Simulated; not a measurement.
We consider antifluorite Mg2Sn, described by r²SCAN (PAW).

Run with plane-wave cutoff 560 eV, 10×10×10 k mesh, Fermi–Dirac smearing 0.01 eV, scalar-relativistic PAW data made under PBE.

Properties against volume:

```csv
V (Å³/atom),P (GPa),direct gap at Γ (eV),smallest gap on the k mesh (eV)
24.211,3.23,2.395,0.308
24.726,2.04,2.264,0.269
25.241,0.97,2.137,0.232
25.757,0.00,2.014,0.197
26.272,-0.88,1.894,0.162
26.787,-1.67,1.778,0.128
27.302,-2.38,1.665,0.096
```

The fundamental gap (0.20 eV at the equilibrium volume, with added k points) lies elsewhere than Γ–Γ.

Measured, for comparison: band gap 0.36 eV (temperature not stated, not corrected to a static lattice, indirect, Γ–X; as tabulated in Ryu et al. (2019), arXiv:1905.06140).

Spin–orbit coupling is not included; it can close a gap this small.

The program is an electronic-structure code.
